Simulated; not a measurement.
# HCl2 (doublet): correlated methods under varied settings at distance Cl1–H2 along a hydrogen transfer = 1.393 Å

What do other methods and options give for HCl2 (doublet) at this geometry, and how long do they take?

Computed with an electronic-structure code, Gaussian basis. Level: the settings change from run to run.

9 further runs of the same task are left out: 8 that didn't finish, 1 set aside as unsound or not needed.

## (1) What is computed

The geometry derives from fragments relaxed apart (PBE0/def2-TZVP) and kept rigid, so it is no stationary point. A hydrogen atom is moved between rigid fragments.

3 atoms, charge 0, spin multiplicity 2.

Atoms are counted from 1 here; the program's logs count them from 0.

Bond lengths: Cl1–H2 1.393 Å.

## (2) MP2 on ROHF/cc-pVDZ

File in.yaml:

```yaml
crystal:
  periodic: [false, false, false]
  atoms:
    - {symbol: Cl, position_ang: [0.000000, 0.000000, -1.473333]}
    - {symbol: H, position_ang: [0.000000, 0.000000, -0.080333]}
    - {symbol: Cl, position_ang: [0.000000, 0.000000, 1.553667]}
basis:
  gaussian: {orbitals: cc-pVDZ}
magnetization: {spin_polarized: false, initial_magnetization: 1}
correlation: {method: mp2, electrons: outside_noble_gas}
output: {forces: true}
```

Launch:

```
$ dft run in.yaml --threads 1 --pin off --events-out ev --progress --plain --max-ram 2393MiB
```

What it wrote:

```text
Functional definition: HF
  name "HF"
  cite "Fock, Z. Phys. 61, 126 (1930) doi:10.1007/BF01340294"
  parent pbe
  exchange = exact_x
  correlation = 0
438 factors; integrals over basis functions are off by at most 1.3e-3 eV
mean field evaluation 1: about -25020.6698 eV, gradient 1.1e1 eV
mean field evaluation 2: about -25020.6710 eV, gradient 1.1e1 eV
mean field evaluation 4: about -25021.3195 eV, gradient 1.5e0 eV
mean field evaluation 8: about -25021.3743 eV, gradient 1.8e-3 eV
mean field evaluation 16: about -25020.1649 eV, gradient 1.5e-2 eV
mean field evaluation 32: about -25020.1761 eV, gradient 1.0e0 eV
mean field evaluation 64: about -25020.1650 eV, gradient 9.6e-5 eV
mean field -25021.37426620 eV, -919.5185441863 hartree, gradient 1.6e-6 eV, S^2 0.750000; 9 other end points of the search recorded, 0 dependent functions left out
mean field evaluation 96: about -25020.2850 eV, gradient 1.3e-4 eV
10 core orbitals not correlated: weight in the atoms' cores, before any rotation towards them, 1.000 or more for the frozen orbitals, at most 0.000 for the correlated occupied ones
reference -25021.37426620 eV, -919.5185441863 hartree; 8, 7 occupied and 23, 24 virtual orbitals, 438 factors
second order -7.48136875 eV of doubles, -0.10673959 eV of singles
the calculation of the forces begins
Total energy: -25028.96237455 eV, -919.7974020247 hartree
Atom 0 at     0.000000     0.000000    -1.473333 Å, force     0.000000    -0.000000     0.744032 eV/Å
Atom 1 at     0.000000     0.000000    -0.080333 Å, force     0.000000     0.000000    -1.129945 eV/Å
Atom 2 at     0.000000     0.000000     1.553667 Å, force    -0.000000    -0.000000     0.385912 eV/Å
Dipole moment:     0.000000     0.000000     0.162316 e Å
```

It took 1.7 s on 1 thread of Arm Neoverse V2, shared host.

## (3) MRCISD+Q(relaxed)(5,6)/6-31G

Changes to in.yaml since step 2:

```diff
@@ -7,5 +7,4 @@
 basis:
-  gaussian: {orbitals: cc-pVDZ}
+  gaussian: {orbitals: 6-31G}
 magnetization: {spin_polarized: false, initial_magnetization: 1}
-correlation: {method: mp2, electrons: outside_noble_gas}
-output: {forces: true}
+correlation: {method: fic_mrcisd_q_relaxed, electrons: all, active_space: {window: {electrons: 5, orbitals: 6}}}
```

Launched as before.

What it wrote:

```text
Functional definition: HF
  name "HF"
  cite "Fock, Z. Phys. 61, 126 (1930) doi:10.1007/BF01340294"
  parent pbe
  exchange = exact_x
  correlation = 0
312 factors; integrals over basis functions are off by at most 3.0e-4 eV
mean field evaluation 1: about -25018.5459 eV, gradient 1.1e1 eV
mean field evaluation 2: about -25018.5478 eV, gradient 1.1e1 eV
mean field evaluation 4: about -25019.2929 eV, gradient 9.7e-1 eV
mean field evaluation 8: about -25019.3325 eV, gradient 1.2e-3 eV
mean field evaluation 16: about -25018.0993 eV, gradient 6.2e-3 eV
mean field evaluation 32: about -25019.2612 eV, gradient 4.0e-1 eV
mean field evaluation 64: about -25019.2600 eV, gradient 2.2e-2 eV
mean field -25019.33248654 eV, -919.4435101677 hartree, gradient 3.5e-6 eV, S^2 0.750000; 10 other end points of the search recorded, 0 dependent functions left out
reference -25019.33248654 eV, -919.4435101677 hartree; 18, 17 occupied and 10, 11 virtual orbitals, 312 factors
state -25020.32226071 eV, -919.4798836975 hartree
contracted CI cycle   1: correlation 0.00000000 eV, 0.0000000000 hartree, residual 1.28e1 eV
contracted CI cycle   2: correlation -1.83211580 eV, -0.0673290136 hartree, residual 2.18e0 eV
contracted CI cycle   3: correlation -1.89672293 eV, -0.0697032822 hartree, residual 6.64e-1 eV
contracted CI cycle   4: correlation -1.90432871 eV, -0.0699827892 hartree, residual 2.67e-1 eV
contracted CI cycle   5: correlation -1.90542444 eV, -0.0700230567 hartree, residual 9.64e-2 eV
contracted CI cycle   6: correlation -1.90563360 eV, -0.0700307432 hartree, residual 6.24e-2 eV
contracted CI cycle   7: correlation -1.90571230 eV, -0.0700336354 hartree, residual 3.17e-2 eV
contracted CI cycle   8: correlation -1.90574763 eV, -0.0700349337 hartree, residual 2.66e-2 eV
contracted CI cycle   9: correlation -1.90576497 eV, -0.0700355709 hartree, residual 1.69e-2 eV
contracted CI cycle  10: correlation -1.90577144 eV, -0.0700358086 hartree, residual 9.23e-3 eV
contracted CI cycle  11: correlation -1.90577277 eV, -0.0700358575 hartree, residual 3.70e-3 eV
contracted CI cycle  12: correlation -1.90577308 eV, -0.0700358688 hartree, residual 2.14e-3 eV
state -25020.32226071 eV, -919.4798836975 hartree; corrected -25022.29315824 eV, -919.5523128458 hartree
Total energy: -25022.29315824 eV, -919.5523128458 hartree
```

Wall time 3.3 s (1 thread of Arm Neoverse V2, shared host).

From the report: 300 determinants; active occupations 1.99, 1.96, 1.00, 0.04, 0.01, 0.00.

## (4) CASSCF(5,4)/cc-pVDZ

File in.yaml:

```yaml
crystal:
  periodic: [false, false, false]
  atoms:
    - {symbol: Cl, position_ang: [0.000000, 0.000000, -1.473333]}
    - {symbol: H, position_ang: [0.000000, 0.000000, -0.080333]}
    - {symbol: Cl, position_ang: [0.000000, 0.000000, 1.553667]}
basis:
  gaussian: {orbitals: cc-pVDZ}
magnetization: {spin_polarized: false, initial_magnetization: 1}
correlation: {active_space: {window: {electrons: 5, orbitals: 4}}}
output: {forces: true}
```

Launched as before.

What it wrote:

```text
Functional definition: HF
  name "HF"
  cite "Fock, Z. Phys. 61, 126 (1930) doi:10.1007/BF01340294"
  parent pbe
  exchange = exact_x
  correlation = 0
438 factors; integrals over basis functions are off by at most 1.3e-3 eV
mean field evaluation 1: about -25020.6698 eV, gradient 1.1e1 eV
mean field evaluation 2: about -25020.6710 eV, gradient 1.1e1 eV
mean field evaluation 4: about -25021.3195 eV, gradient 1.5e0 eV
mean field evaluation 8: about -25021.3743 eV, gradient 1.8e-3 eV
mean field evaluation 16: about -25020.1649 eV, gradient 1.5e-2 eV
mean field evaluation 32: about -25020.1761 eV, gradient 1.0e0 eV
mean field evaluation 64: about -25020.1650 eV, gradient 9.6e-5 eV
mean field -25021.37426620 eV, -919.5185441863 hartree, gradient 1.6e-6 eV, S^2 0.750000; 9 other end points of the search recorded, 0 dependent functions left out
reference -25021.37426620 eV, -919.5185441863 hartree; 18, 17 occupied and 23, 24 virtual orbitals, 438 factors
state -25022.03934969 eV, -919.5429855538 hartree
the calculation of the forces begins
Total energy: -25022.03934969 eV, -919.5429855538 hartree
Atom 0 at     0.000000     0.000000    -1.473333 Å, force    -0.000000    -0.000000     0.209299 eV/Å
Atom 1 at     0.000000     0.000000    -0.080333 Å, force     0.000000     0.000000    -1.397012 eV/Å
Atom 2 at     0.000000     0.000000     1.553667 Å, force    -0.000000    -0.000000     1.187713 eV/Å
Dipole moment:     0.000000     0.000000     0.180587 e Å
```

It took 4.8 s on 1 thread of Arm Neoverse V2, shared host.

From the report: 24 determinants; active occupations 2.00, 1.96, 1.00, 0.04.

## (5) BCCD(T) on ROHF/cc-pVDZ

Changes to in.yaml since step 4:

```diff
@@ -9,3 +9,2 @@
 magnetization: {spin_polarized: false, initial_magnetization: 1}
-correlation: {active_space: {window: {electrons: 5, orbitals: 4}}}
-output: {forces: true}
+correlation: {method: bccd_t, electrons: outside_noble_gas, diis_vectors: 12}
```

Launched as before.

What it wrote:

```text
Functional definition: HF
  name "HF"
  cite "Fock, Z. Phys. 61, 126 (1930) doi:10.1007/BF01340294"
  parent pbe
  exchange = exact_x
  correlation = 0
438 factors; integrals over basis functions are off by at most 1.3e-3 eV
mean field evaluation 1: about -25020.6698 eV, gradient 1.1e1 eV
mean field evaluation 2: about -25020.6710 eV, gradient 1.1e1 eV
mean field evaluation 4: about -25021.3195 eV, gradient 1.5e0 eV
mean field evaluation 8: about -25021.3743 eV, gradient 1.8e-3 eV
mean field evaluation 16: about -25021.3718 eV, gradient 1.9e-1 eV
mean field evaluation 32: about -25020.1649 eV, gradient 1.5e-2 eV
mean field evaluation 64: about -25021.3133 eV, gradient 3.2e0 eV
mean field evaluation 96: about -25021.3476 eV, gradient 1.4e0 eV
mean field evaluation 128: about -25021.3627 eV, gradient 1.5e-1 eV
mean field evaluation 160: about -25021.3611 eV, gradient 2.4e-1 eV
mean field evaluation 192: about -25015.1966 eV, gradient 7.0e-3 eV
mean field -25021.37426620 eV, -919.5185441863 hartree, gradient 1.6e-6 eV, S^2 0.750000; 10 other end points of the search recorded, 0 dependent functions left out
mean field evaluation 224: about -25020.1414 eV, gradient 1.2e0 eV
determinant -25021.37426620 eV, -919.5185441863 hartree, with singles and doubles -25029.82162586 eV, -919.8289789278 hartree
determinant -25021.36277228 eV, -919.5181217924 hartree, with singles and doubles -25029.57885418 eV, -919.8200572333 hartree
determinant -25020.16499954 eV, -919.4741044563 hartree, with singles and doubles -25028.33317763 eV, -919.7742794645 hartree
determinant -25021.37426620 eV, -919.5185441863 hartree, with singles and doubles -25029.82167992 eV, -919.8289809145 hartree
determinant -25021.36277228 eV, -919.5181217924 hartree, with singles and doubles -25029.58167559 eV, -919.8201609180 hartree
mean field evaluation 256: about -25021.3726 eV, gradient 2.2e-2 eV
10 core orbitals not correlated: weight in the atoms' cores, before any rotation towards them, 1.000 or more for the frozen orbitals, at most 0.000 for the correlated occupied ones
reference -25021.37426620 eV, -919.5185441863 hartree; 8, 7 occupied and 23, 24 virtual orbitals, 438 factors
second order -7.48136875 eV of doubles, -0.10673959 eV of singles
cycle   1  -8.45118568 eV  change   -3.8e-3 eV  update   8.0e-3
cycle   2  -8.44947971 eV  change    1.7e-3 eV  update   3.4e-3
cycle   3  -8.44721033 eV  change    2.3e-3 eV  update   2.1e-3
cycle   4  -8.44685587 eV  change    3.5e-4 eV  update   8.6e-4
cycle   5  -8.44719930 eV  change   -3.4e-4 eV  update   3.8e-4
cycle   6  -8.44720047 eV  change   -1.2e-6 eV  update   1.6e-4
cycle   7  -8.44721549 eV  change   -1.5e-5 eV  update   4.8e-5
cycle   8  -8.44721914 eV  change   -3.6e-6 eV  update   1.2e-5
perturbative correction -0.15021424 eV, -0.0055202715 hartree
Total energy: -25029.97169958 eV, -919.8344940354 hartree
```

Run time: 3.7 s. Hardware: 1 thread of Arm Neoverse V2, shared host.

From the report: correlation -8.5974 eV; largest double amplitude 0.07.

(Part 1 of 2 ends here.)
